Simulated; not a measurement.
In DFT-LDA with PAW potentials, Sb$_{2}$S$_{3}$ in the orthorhombic phase (Pnma; Pearson symbol oP20) relaxes to a = 11.034 Å, b = 3.811 Å, c = 10.800 Å. S on 4c has 3 nearest neighbours from 2.55 Å (trigonal pyramidal). Against the elements it lies at -0.31 eV/atom, with no fitted shifts.

The Kohn–Sham gap is 1.09 eV (smallest direct gap 1.09 eV). Electrons at the band edge weigh 0.28, 0.54, 1.2 mₑ (principal values). The hole mass is 0.46, 1.0, 1.2 mₑ (principal values).

The bulk modulus is 341 kbar. The elastic constants imply a Debye temperature near 240 K. Without the LO–TO term the highest mode at Γ lies at 323 cm⁻¹.

Measured, for comparison: gap (eV) 1.73 [indirect, UV-vis, bulk at ambient condition; temperature not stated; as given in Phase transition mechanism and bandgap engineering of Sb2S3 at gigapascal pressures (2021), PMC9814834] against 1.09 (no spin–orbit coupling); ΔH_f (eV/atom) -0.42 [room temperature; 298 K; as given in Amanda Wang, Ryan Kingsbury, Matthew McDermott et al., Scientific Reports (2021), doi:10.1038/s41598-021-94550-5] against -0.31. The calculation is for a static lattice.

The LDA relaxation kept the symmetry of its start. A crystal of weakly bound chains computed without a dispersion correction: the cell and the soft elastic constants depend strongly on that. The references are the lowest solids computed at this level, not always the standard phases. Scalar-relativistic: spin–orbit coupling is off unless named, which matters more the heavier the elements.

Potentials: the later of the program's two PAW sets.
